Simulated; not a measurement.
# C4H5NO: single points with varied inputs, part 2 of 2

Gaussian basis; the settings change from run to run. The steps go on from the part before.

## (7) BHLYP/x2c-TZVPPall

Options: atoms shaken by 0.03 Å, density fitting with cc-pVTZ-jkfit, a point charge of -1.00 e beside it, high accuracy, the search for lower states set to light.

Input file in.yaml:

```yaml
crystal:
  periodic: [false, false, false]
  atoms:
    - {symbol: C, position_ang: [-0.376379, -0.319584, 1.662517]}
    - {symbol: C, position_ang: [-0.135260, 0.133190, 0.275057]}
    - {symbol: C, position_ang: [0.557634, -0.394252, -0.812126]}
    - {symbol: C, position_ang: [0.390637, 0.427623, -1.889075]}
    - {symbol: O, position_ang: [-0.421310, 1.360466, -1.530812]}
    - {symbol: N, position_ang: [-0.778007, 1.178468, -0.181243]}
    - {symbol: H, position_ang: [0.582645, -0.356274, 2.203149]}
    - {symbol: H, position_ang: [-0.826171, -1.339923, 1.708766]}
    - {symbol: H, position_ang: [-1.018944, 0.302986, 2.174746]}
    - {symbol: H, position_ang: [1.184768, -1.381399, -0.739561]}
    - {symbol: H, position_ang: [0.745053, 0.381625, -2.929746]}
basis:
  gaussian: {orbitals: x2c-TZVPPall, fitting: {mean_field: cc-pVTZ-jkfit}, point_charges: [{charge: -1.00, position_ang: [4.110, -0.248, -0.544]}]}
hamiltonian: {xc: {name: BHLYP}}
accuracy: high
scf: {lower_state_search: light}
output: {forces: true}
```

Command:

```console
$ dft run in.yaml --threads 4 --pin off --events-out ev --progress --plain --max-ram 10444MiB
```

The log of the run:

```text
Functional definition: BHLYP
  name "BHLYP"
  cite "Becke, J. Chem. Phys. 98, 1372 (1993) doi:10.1063/1.464304"
  cite "Becke, Phys. Rev. A 38, 3098 (1988) doi:10.1103/PhysRevA.38.3098"
  cite "Lee, Yang & Parr, Phys. Rev. B 37, 785 (1988) doi:10.1103/PhysRevB.37.785"
  parameter a = 0.5
  exchange = (1 - a)*b88_x + a*exact_x
  correlation = lyp_c
624 factors; integrals over basis functions are off by at most 7.0e-1 eV
mean field evaluation 1: about -7761.7572 eV, gradient 4.7e1 eV
mean field evaluation 2: about -7763.4978 eV, gradient 3.8e1 eV
mean field evaluation 4: about -7766.8591 eV, gradient 3.6e0 eV
mean field evaluation 8: about -7766.8815 eV, gradient 5.2e-2 eV
mean field evaluation 16: about -7766.8815 eV, gradient 3.6e-5 eV
mean field -7766.88149466 eV, -285.4276303472 hartree, gradient 5.2e-8 eV, S^2 0.000000; 0 other end points of the search recorded, 0 dependent functions left out
the calculation of the forces begins
reference -7766.88152430 eV, -285.4276314368 hartree; 22, 22 occupied and 234, 234 virtual orbitals, 624 factors
Total energy: -7766.88152430 eV, -285.4276314368 hartree
Relativity: scalar
Atom 0 at    -0.376379    -0.319584     1.662517 Å, force     1.701745    -2.237125    -0.336225 eV/Å
Atom 1 at    -0.135260     0.133190     0.275057 Å, force    -1.487939     1.333250    -2.178673 eV/Å
Atom 2 at     0.557634    -0.394252    -0.812126 Å, force     3.295757    -4.102664    -0.577779 eV/Å
Atom 3 at     0.390637     0.427623    -1.889075 Å, force     0.774280    -2.326821     0.756085 eV/Å
Atom 4 at    -0.421310     1.360466    -1.530812 Å, force    -1.370035     1.408224     1.401633 eV/Å
Atom 5 at    -0.778007     1.178468    -0.181243 Å, force    -0.179168     0.970312     0.019129 eV/Å
Atom 6 at     0.582645    -0.356274     2.203149 Å, force    -0.515098    -0.077208    -0.258020 eV/Å
Atom 7 at    -0.826171    -1.339923     1.708766 Å, force     0.553879     0.821633    -0.270265 eV/Å
Atom 8 at    -1.018944     0.302986     2.174746 Å, force    -1.197848     1.451010     0.770542 eV/Å
Atom 9 at     1.184768    -1.381399    -0.739561 Å, force    -1.181714     2.694906    -0.447005 eV/Å
Atom 10 at     0.745053     0.381625    -2.929746 Å, force    -0.258163     0.152051     1.138698 eV/Å
Dipole moment:     0.654769    -0.572783    -0.016804 e Å
```

Run time: 5.5 s. Hardware: 4 threads of Arm Neoverse V1, shared host; peak memory 0.46 GiB.

Largest force 5.294 eV/Å, dipole 4.18 D.

## (8) PBE/aug-pcseg-2

Options: multiplicity 3.

Input file in.yaml:

```yaml
crystal:
  periodic: [false, false, false]
  atoms:
    - {symbol: C, position_ang: [-0.368966, -0.319886, 1.644436]}
    - {symbol: C, position_ang: [-0.181976, 0.133999, 0.243087]}
    - {symbol: C, position_ang: [0.604340, -0.456116, -0.784251]}
    - {symbol: C, position_ang: [0.407303, 0.364609, -1.837774]}
    - {symbol: O, position_ang: [-0.413240, 1.359208, -1.503796]}
    - {symbol: N, position_ang: [-0.783154, 1.209554, -0.187882]}
    - {symbol: H, position_ang: [0.587103, -0.354553, 2.171687]}
    - {symbol: H, position_ang: [-0.799099, -1.323622, 1.672785]}
    - {symbol: H, position_ang: [-1.035418, 0.362151, 2.171068]}
    - {symbol: H, position_ang: [1.211878, -1.344141, -0.735851]}
    - {symbol: H, position_ang: [0.771260, 0.368806, -2.853502]}
basis:
  gaussian: {orbitals: aug-pcseg-2}
magnetization: {spin_polarized: true, initial_magnetization: 2}
hamiltonian: {xc: {name: PBE}}
output: {forces: true}
```

Launched as before.

The log of the run:

```text
Functional definition: PBE
  name "PBE"
  cite "Perdew, Burke & Ernzerhof, Phys. Rev. Lett. 77, 3865 (1996) doi:10.1103/PhysRevLett.77.3865"
  parent pbe
  parameter kappa = 0.804
  parameter beta = 0.06672455060314922
  exchange = pbe_x(kappa = kappa, mu = beta*pi^2/3)
  correlation = pbe_c(beta = beta)
1492 factors; their error is unknown
mean field evaluation 1: about -7740.4934 eV, gradient 5.4e1 eV
mean field evaluation 2: about -7712.8109 eV, gradient 8.4e1 eV
mean field evaluation 4: about -7752.1255 eV, gradient 2.1e1 eV
mean field evaluation 8: about -7754.4070 eV, gradient 5.2e-1 eV
mean field evaluation 16: about -7754.3228 eV, gradient 3.4e-2 eV
mean field evaluation 32: about -7754.3228 eV, gradient 1.4e-5 eV
mean field evaluation 64: about -7753.5695 eV, gradient 7.2e-1 eV
mean field -7754.32283244 eV, -284.9661080234 hartree, gradient 1.4e-5 eV, S^2 2.006579; 8 other end points of the search recorded, 0 dependent functions left out
the calculation of the forces begins
reference -7754.32292755 eV, -284.9661115187 hartree; 23, 21 occupied and 368, 370 virtual orbitals, 1492 factors
Total energy: -7754.32292755 eV, -284.9661115187 hartree
Atom 0 at    -0.368966    -0.319886     1.644436 Å, force     0.024979    -0.005327    -0.058357 eV/Å
Atom 1 at    -0.181976     0.133999     0.243087 Å, force     3.398016    -5.107779     0.545088 eV/Å
Atom 2 at     0.604340    -0.456116    -0.784251 Å, force    -0.675152    -1.824101     5.425820 eV/Å
Atom 3 at     0.407303     0.364609    -1.837774 Å, force     1.155227     0.816705    -4.790410 eV/Å
Atom 4 at    -0.413240     1.359208    -1.503796 Å, force    -1.467235     3.257426    -2.284975 eV/Å
Atom 5 at    -0.783154     1.209554    -0.187882 Å, force    -2.519710     3.188615     0.763235 eV/Å
Atom 6 at     0.587103    -0.354553     2.171687 Å, force     0.155448    -0.004767     0.193539 eV/Å
Atom 7 at    -0.799099    -1.323622     1.672785 Å, force    -0.119818    -0.196756     0.095458 eV/Å
Atom 8 at    -1.035418     0.362151     2.171068 Å, force    -0.136473     0.118337     0.149779 eV/Å
Atom 9 at     1.211878    -1.344141    -0.735851 Å, force     0.107734    -0.207224     0.105497 eV/Å
Atom 10 at     0.771260     0.368806    -2.853502 Å, force     0.076985    -0.035128    -0.144675 eV/Å
Dipole moment:     0.328757    -0.504723     0.072972 e Å
```

It took 32 s on 4 threads of Arm Neoverse V1, shared host; peak memory 1.2 GiB.

Largest force 6.159 eV/Å, dipole 2.91 D, ⟨S²⟩ 2.007.

## (9) revPBE/aug-cc-pVDZ

Set apart from the defaults: D3(BJ) with three-body dispersion.

in.yaml, as its differences from that of step 8:

```diff
@@ -15,5 +15,3 @@
 basis:
-  gaussian: {orbitals: aug-pcseg-2}
-magnetization: {spin_polarized: true, initial_magnetization: 2}
-hamiltonian: {xc: {name: PBE}}
-output: {forces: true}
+  gaussian: {orbitals: aug-cc-pVDZ}
+hamiltonian: {xc: {name: revPBE}, dispersion: d3bjatm}
```

The command is unchanged.

The log of the run:

```text
Functional definition: revPBE
  name "revPBE"
  cite "Zhang & Yang, Phys. Rev. Lett. 80, 890 (1998) doi:10.1103/PhysRevLett.80.890"
  cite "Perdew, Burke & Ernzerhof, Phys. Rev. Lett. 77, 3865 (1996) doi:10.1103/PhysRevLett.77.3865"
  parameter kappa = 1.245
  parameter beta = 0.06672455060314922
  exchange = pbe_x(kappa = kappa, mu = beta*pi^2/3)
  correlation = pbe_c(beta = beta)
1631 factors; their error is unknown
mean field evaluation 1: about -7750.7326 eV, gradient 7.2e1 eV
mean field evaluation 2: about -7726.6823 eV, gradient 1.2e2 eV
mean field evaluation 4: about -7763.7471 eV, gradient 1.3e1 eV
mean field evaluation 8: about -7764.0976 eV, gradient 2.3e-1 eV
mean field evaluation 16: about -7764.0359 eV, gradient 4.1e-4 eV
mean field -7764.03594229 eV, -285.3230582265 hartree, gradient 2.0e-5 eV, S^2 0.000000; 0 other end points of the search recorded, 0 dependent functions left out
reference -7764.03604624 eV, -285.3230620467 hartree; 22, 22 occupied and 161, 161 virtual orbitals, 1631 factors
Total energy: -7764.63307209 eV, -285.3450023420 hartree
```

Run time: 2 s. Hardware: 4 threads of Arm Neoverse V1, shared host.

## (10) SVWN5/aug-pcseg-2

Set apart from the defaults: atoms shaken by 0.08 Å, density fitting with cc-pVTZ-jkfit, finite nuclei.

Input file in.yaml:

```yaml
crystal:
  periodic: [false, false, false]
  atoms:
    - {symbol: C, position_ang: [-0.384831, -0.488749, 1.468123]}
    - {symbol: C, position_ang: [-0.220342, 0.135846, 0.334070]}
    - {symbol: C, position_ang: [0.598683, -0.512187, -0.833117]}
    - {symbol: C, position_ang: [0.411685, 0.252255, -1.759101]}
    - {symbol: O, position_ang: [-0.437775, 1.212600, -1.550885]}
    - {symbol: N, position_ang: [-0.568926, 1.149532, -0.210500]}
    - {symbol: H, position_ang: [0.588733, -0.286373, 2.260354]}
    - {symbol: H, position_ang: [-0.845538, -1.057049, 1.512504]}
    - {symbol: H, position_ang: [-0.844151, 0.473024, 2.252110]}
    - {symbol: H, position_ang: [1.192284, -1.315976, -0.596780]}
    - {symbol: H, position_ang: [0.717755, 0.292679, -2.853379]}
basis:
  gaussian: {orbitals: aug-pcseg-2, fitting: {mean_field: cc-pVTZ-jkfit}, nuclear_model: gaussian}
hamiltonian: {xc: {name: SVWN5}}
```

Same command.

The log of the run:

```text
Functional definition: SVWN5
  name "SVWN5"
  cite "Dirac, Proc. Camb. Phil. Soc. 26, 376 (1930) doi:10.1017/S0305004100016108"
  cite "Slater, Phys. Rev. 81, 385 (1951) doi:10.1103/PhysRev.81.385"
  cite "Vosko, Wilk & Nusair, Can. J. Phys. 58, 1200 (1980) doi:10.1139/p80-159"
  exchange = slater_x
  correlation = vwn5_c
624 factors; integrals over basis functions are off by at most 7.9e-1 eV
mean field evaluation 1: about -7669.2189 eV, gradient 1.1e2 eV
mean field evaluation 2: about -7584.5023 eV, gradient 2.0e2 eV
mean field evaluation 4: about -7691.2927 eV, gradient 3.8e1 eV
mean field evaluation 8: about -7694.2171 eV, gradient 5.4e-1 eV
mean field evaluation 16: about -7694.2203 eV, gradient 2.9e-4 eV
mean field -7694.22031760 eV, -282.7573813419 hartree, gradient 5.6e-5 eV, S^2 0.000000; 0 other end points of the search recorded, 0 dependent functions left out
reference -7694.22038427 eV, -282.7573837922 hartree; 22, 22 occupied and 369, 369 virtual orbitals, 624 factors
Total energy: -7694.22038427 eV, -282.7573837922 hartree
```

Wall time 2.8 s (4 threads of Arm Neoverse V1, shared host); peak memory 0.56 GiB.

## (11) All runs side by side

| level | charge | multiplicity | geometry | functions | energy (eV) | time |
| --- | --- | --- | --- | --- | --- | --- |
| wB97X/def2-TZVPP | 0 | 1 | relaxed | 256 | -7765.989 | 22 s |
| rPW86-PBE/def2-TZVPP | 0 | 1 | relaxed | 256 | -7780.247 | 7.5 s |
| LC-wPBE/def2-mTZVPP | 0 | 1 | relaxed | 149 | -7762.402 | 0.95 s |
| wB97M-V/6-31G | 0 | 1 | relaxed | 64 | -7759.332 | 3.8 s |
| wB97/x2c-TZVPPall | 0 | 1 | relaxed | 256 | -7770.502 | 7 s |
| BHLYP/x2c-TZVPPall | 0 | 1 | shaken, point charge | 256 | -7766.882 | 5.5 s |
| PBE/aug-pcseg-2 | 0 | 3 | relaxed | 391 | -7754.323 | 32 s |
| revPBE/aug-cc-pVDZ | 0 | 1 | relaxed | 183 | -7764.633 | 2 s |
| SVWN5/aug-pcseg-2 | 0 | 1 | shaken | 391 | -7694.220 | 2.8 s |

## (12) What came out

The summary covers parts 1 to 2.

| quantity | value |
| --- | --- |
| runs | 9 |
| quickest | LC-wPBE/def2-mTZVPP, 0.95 s |
| slowest | PBE/aug-pcseg-2, 32 s |
| spread of total energies, same state and geometry | 20.9 eV |
| dipole, same state and geometry | 2.81 to 2.99 D |

In words: PBE/aug-pcseg-2 took 33 times as long as LC-wPBE/def2-mTZVPP. The jobs differ in tasks and options as well as level. The totals spread over 21 eV; they can't be compared across methods or bases. At the PBE0-D4/def2-TZVP geometry and in the same state, runs without warnings or point charges leave forces up to 1.36 eV/Å (rPW86-PBE/def2-TZVPP).
